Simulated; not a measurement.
**Si2Cl (quartet): one geometry, many settings**

What do other methods and options give for Si2Cl (quartet) at this geometry, and how long do they take?

The runs use an electronic-structure code, Gaussian basis; the settings change from run to run.

19 further runs of the same task are left out: 8 that didn't finish, 11 set aside as unsound or not needed.

## Step 1: The geometry

The geometry is a PBE0/def2-TZVP stationary point (not a proven minimum).

3 atoms, charge 0, spin multiplicity 4.

Atoms are counted from 1 here; the program's logs count them from 0.

Bond lengths: Cl1–Si2 2.077 Å, Si2–Si3 2.325 Å. Angles: Cl1–Si2–Si3 112.0°.

## Step 2: CCSDT(Q)/B on UHF/STO-3G

The input, in.yaml:

```yaml
crystal:
  periodic: [false, false, false]
  atoms:
    - {symbol: Cl, position_ang: [0.000000, -0.369686, 1.635032]}
    - {symbol: Si, position_ang: [0.000000, 0.849888, -0.046560]}
    - {symbol: Si, position_ang: [0.000000, -0.383225, -2.017380]}
basis:
  gaussian: {orbitals: STO-3G}
magnetization: {spin_polarized: true, initial_magnetization: 3}
correlation: {method: ccsdt_q_b, electrons: outside_noble_gas}
```

On the command line:

```
$ dft run in.yaml --threads 1 --pin off --events-out ev --progress --plain --max-ram 2393MiB
```

The log of the run, cut to the lines that bear on the results:

```text
Functional definition: HF
  name "HF"
  cite "Fock, Z. Phys. 61, 126 (1930) doi:10.1007/BF01340294"
  parent pbe
[...]
466 factors; integrals over basis functions are off by at most 2.8e-8 eV
[...]
mean field -27910.62373005 eV, -1025.6965035790 hartree, gradient 9.5e-6 eV, S^2 3.764401; 9 other end points of the search recorded, 0 dependent functions left out
determinant -27910.62373005 eV, -1025.6965035790 hartree, with singles and doubles -27912.38554027 eV, -1025.7612489106 hartree
determinant -27909.99076529 eV, -1025.6732425533 hartree, with singles and doubles -27911.30481105 eV, -1025.7215328442 hartree
determinant -27908.12914697 eV, -1025.6048293418 hartree, with singles and doubles -27909.68107653 eV, -1025.6618617013 hartree
15 core orbitals not correlated: weight in the atoms' cores, before any rotation towards them, 1.000 or more for the frozen orbitals, at most 0.000 for the correlated occupied ones
reference -27910.62373005 eV, -1025.6965035790 hartree; 9, 6 occupied and 3, 6 virtual orbitals, 466 factors
second order -1.07535521 eV of doubles, -0.00000000 eV of singles
cycle   1  -1.36217178 eV  change   -2.9e-1 eV  update   8.5e-2
[...]
cycle  21  -1.87599201 eV  change   -5.9e-7 eV  update   3.4e-7
perturbative correction -0.00677899 eV, -0.0002491231 hartree
Total energy: -27912.50650104 eV, -1025.7656941369 hartree
```

It took 3.2 s on 1 thread of Intel Xeon 6975P-C, shared host.

From the report: ⟨S²⟩ of the determinant 3.764 (pure quartet: 3.75); correlation -1.8828 eV; T1 0.055; largest double amplitude 0.20.

## Step 3: FCI/STO-3G

in.yaml, as its differences from that of step 2:

```diff
@@ -8,3 +8,5 @@
   gaussian: {orbitals: STO-3G}
-magnetization: {spin_polarized: true, initial_magnetization: 3}
-correlation: {method: ccsdt_q_b, electrons: outside_noble_gas}
+magnetization: {spin_polarized: false, initial_magnetization: 3}
+correlation: {method: fci, electrons: outside_noble_gas}
+accuracy: high
+output: {forces: true}
```

Same command.

The log of the run, cut to the lines that bear on the results:

```text
Functional definition: HF
  name "HF"
  cite "Fock, Z. Phys. 61, 126 (1930) doi:10.1007/BF01340294"
  parent pbe
[...]
481 factors; integrals over basis functions are off by at most 5.1e-9 eV
[...]
mean field -27910.54637220 eV, -1025.6936607304 hartree, gradient 9.6e-8 eV, S^2 3.750000; 6 other end points of the search recorded, 0 dependent functions left out
[...]
determinant -27910.54637220 eV, -1025.6936607304 hartree, with singles and doubles -27912.38487232 eV, -1025.7612243639 hartree
determinant -27909.86916006 eV, -1025.6687736435 hartree, with singles and doubles -27911.30040244 eV, -1025.7213708306 hartree
15 core orbitals not correlated: weight in the atoms' cores, before any rotation towards them, 1.000 or more for the frozen orbitals, at most 0.000 for the correlated occupied ones
reference -27910.54637220 eV, -1025.6936607304 hartree; 9, 6 occupied and 3, 6 virtual orbitals, 481 factors
state -27912.50883634 eV, -1025.7657799574 hartree
[...]
Total energy: -27912.50883634 eV, -1025.7657799574 hartree
Atom 0 at     0.000000    -0.369686     1.635032 Å, force     0.000000    -1.158093     1.179805 eV/Å
Atom 1 at     0.000000     0.849888    -0.046560 Å, force    -0.000000     0.783087    -2.191594 eV/Å
Atom 2 at     0.000000    -0.383225    -2.017380 Å, force     0.000000     0.375006     1.011788 eV/Å
Dipole moment:     0.000000     0.279051    -0.688783 e Å
```

It took 1.7 s on 1 thread of Intel Xeon 6975P-C, shared host.

From the report: 101,640 determinants, symmetry A''.

## Step 4: CCSD(T)/cc-pVDZ

in.yaml, as its differences from that of step 3:

```diff
@@ -7,6 +7,5 @@
 basis:
-  gaussian: {orbitals: STO-3G}
+  gaussian: {orbitals: cc-pVDZ}
 magnetization: {spin_polarized: false, initial_magnetization: 3}
-correlation: {method: fci, electrons: outside_noble_gas}
-accuracy: high
-output: {forces: true}
+hamiltonian: {xc: {name: B3LYP}}
+correlation: {method: ccsd_t, electrons: valence}
```

The command is unchanged.

The log of the run, cut to the lines that bear on the results:

```text
Functional definition: B3LYP
  name "B3LYP"
  cite "Stephens, Devlin, Chabalowski & Frisch, J. Phys. Chem. 98, 11623 (1994) doi:10.1021/j100096a001"
  cite "Becke, Phys. Rev. A 38, 3098 (1988) doi:10.1103/PhysRevA.38.3098"
  cite "Lee, Yang & Parr, Phys. Rev. B 37, 785 (1988) doi:10.1103/PhysRevB.37.785"
  cite "Vosko, Wilk & Nusair, Can. J. Phys. 58, 1200 (1980) doi:10.1139/p80-159"
[...]
564 factors; integrals over basis functions are off by at most 9.4e-4 eV
[...]
mean field -28276.94119720 eV, -1039.1584221978 hartree, gradient 7.5e-6 eV, S^2 3.750000; 2 other end points of the search recorded, 0 dependent functions left out
[...]
15 core orbitals not correlated: weight in the atoms' cores, before any rotation towards them, 1.000 or more for the frozen orbitals, at most 0.000 for the correlated occupied ones
reference -28226.16273250 eV, -1037.2923480392 hartree; 9, 6 occupied and 30, 33 virtual orbitals, 564 factors
second order -7.69616056 eV of doubles, -0.30202544 eV of singles
cycle   1  -8.36421713 eV  change   -3.7e-1 eV  update   9.3e-2
[...]
cycle  12  -8.66974804 eV  change    2.9e-6 eV  update   1.6e-5
perturbative correction -0.34820477 eV, -0.0127962892 hartree
Total energy: -28235.18068531 eV, -1037.6237516922 hartree
```

It took 2.8 s on 1 thread of Intel Xeon 6975P-C, shared host.

From the report: correlation -9.0180 eV; T1 0.017; largest double amplitude 0.10. The orbitals are Kohn-Sham ones, so correlation energy and T1 don't compare with those on Hartree-Fock orbitals.

## Step 5: CCSD on ROHF/def2-SVP

in.yaml, as its differences from that of step 4:

```diff
@@ -7,5 +7,5 @@
 basis:
-  gaussian: {orbitals: cc-pVDZ}
+  gaussian: {orbitals: def2-SVP}
 magnetization: {spin_polarized: false, initial_magnetization: 3}
-hamiltonian: {xc: {name: B3LYP}}
-correlation: {method: ccsd_t, electrons: valence}
+correlation: {method: ccsd, electrons: valence}
+accuracy: high
```

Same command.

The log of the run, cut to the lines that bear on the results:

```text
Functional definition: HF
  name "HF"
  cite "Fock, Z. Phys. 61, 126 (1930) doi:10.1007/BF01340294"
  parent pbe
[...]
917 factors; integrals over basis functions are off by at most 3.4e-9 eV
[...]
mean field -28217.32086627 eV, -1036.9674154483 hartree, gradient 2.8e-8 eV, S^2 3.750000; 10 other end points of the search recorded, 0 dependent functions left out
[...]
determinant -28217.32086627 eV, -1036.9674154483 hartree, with singles and doubles -28225.59154383 eV, -1037.2713572427 hartree
determinant -28216.16447462 eV, -1036.9249188393 hartree, with singles and doubles -28224.14391489 eV, -1037.2181578602 hartree
determinant -28214.74419727 eV, -1036.8727246093 hartree, with singles and doubles -28223.16675311 eV, -1037.1822478274 hartree
determinant -28214.60591700 eV, -1036.8676429031 hartree, with singles and doubles -28222.96681981 eV, -1037.1749004139 hartree
determinant -28214.24480073 eV, -1036.8543721249 hartree, with singles and doubles -28222.91918595 eV, -1037.1731499018 hartree
determinant -28214.05241233 eV, -1036.8473019815 hartree, with singles and doubles -28222.78147961 eV, -1037.1680892872 hartree
15 core orbitals not correlated: weight in the atoms' cores, before any rotation towards them, 1.000 or more for the frozen orbitals, at most 0.000 for the correlated occupied ones
reference -28217.32086627 eV, -1036.9674154483 hartree; 9, 6 occupied and 30, 33 virtual orbitals, 917 factors
second order -7.19333043 eV of doubles, -0.07169040 eV of singles
cycle   1  -8.27117441 eV  change   -5.0e-4 eV  update   2.9e-3
[...]
cycle  21  -8.27301471 eV  change   6.9e-10 eV  update   1.1e-9
Total energy: -28225.59388097 eV, -1037.2714431311 hartree
```

Run time: 6.5 s. Hardware: 1 thread of Intel Xeon 6975P-C, shared host.

From the report: correlation -8.2730 eV; T1 0.026; largest double amplitude 0.11.

## Step 6: CCSDTQ on ROHF/STO-3G

in.yaml, as its differences from that of step 5:

```diff
@@ -7,5 +7,5 @@
 basis:
-  gaussian: {orbitals: def2-SVP}
+  gaussian: {orbitals: STO-3G}
 magnetization: {spin_polarized: false, initial_magnetization: 3}
-correlation: {method: ccsd, electrons: valence}
-accuracy: high
+hamiltonian: {pseudopotentials: {relativity: scalar}}
+correlation: {method: ccsdtq, electrons: outside_noble_gas}
```

The command is unchanged.

The log of the run, cut to the lines that bear on the results:

```text
Functional definition: HF
  name "HF"
  cite "Fock, Z. Phys. 61, 126 (1930) doi:10.1007/BF01340294"
  parent pbe
[...]
466 factors; integrals over basis functions are off by at most 3.0e-8 eV
[...]
mean field -27965.23773368 eV, -1027.7035311938 hartree, gradient 2.8e-6 eV, S^2 3.750000; 7 other end points of the search recorded, 0 dependent functions left out
[...]
determinant -27965.23773368 eV, -1027.7035311938 hartree, with singles and doubles -27967.07530502 eV, -1027.7710606948 hartree
determinant -27964.55721765 eV, -1027.6785226911 hartree, with singles and doubles -27965.98651424 eV, -1027.7310483717 hartree
determinant -27961.86491039 eV, -1027.5795822242 hartree, with singles and doubles -27964.48884437 eV, -1027.6760100193 hartree
15 core orbitals not correlated: weight in the atoms' cores, before any rotation towards them, 1.000 or more for the frozen orbitals, at most 0.000 for the correlated occupied ones
reference -27965.23773368 eV, -1027.7035311938 hartree; 9, 6 occupied and 3, 6 virtual orbitals, 466 factors
second order -1.11674645 eV of doubles, -0.03747463 eV of singles
cycle   1  -1.43678659 eV  change   -2.8e-1 eV  update   8.6e-2
[...]
cycle  24  -1.96041588 eV  change    5.6e-7 eV  update   7.0e-7
Total energy: -27967.19814956 eV, -1027.7755751487 hartree
Relativity: scalar
```

Wall time 48 s (1 thread of Intel Xeon 6975P-C, shared host); peak memory 0.74 GiB.

From the report: correlation -1.9604 eV; T1 0.059; largest double amplitude 0.21.

## Step 7: All runs side by side

Where basis and cores are those of an earlier UCCSDT(Q)/cc-pVDZ run (-28235.3918 eV), and the state is the same kind, the miss against it is given.

```
                                 level         correlated  functions  energy (eV)  from UCCSDT(Q) (meV)   time
              CCSDT(Q)/B on UHF/STO-3G  outside noble gas         27  -27912.5065                        3.2 s
                            FCI/STO-3G  outside noble gas         27  -27912.5088                        1.7 s
   CCSD(T)/cc-pVDZ (on B3LYP orbitals)            valence         54  -28235.1807                 211.1  2.8 s
                 CCSD on ROHF/def2-SVP            valence         54  -28225.5939                        6.5 s
CCSDTQ on ROHF/STO-3G (relativity set)  outside noble gas         27  -27967.1981                         48 s
```

## Step 8: Summary of results

| quantity | value |
| --- | --- |
| runs | 5 |
| quickest | FCI/STO-3G, 1.7 s |
| slowest | CCSDTQ on ROHF/STO-3G (relativity set), 48 s |

In words: Total energies in different bases, with other cores or another treatment of relativity can't be set against each other. CCSDTQ on ROHF/STO-3G (relativity set) took 29 times as long as FCI/STO-3G; the jobs differ in more than the method. Cores frozen from Kohn-Sham orbitals shift the total energy.
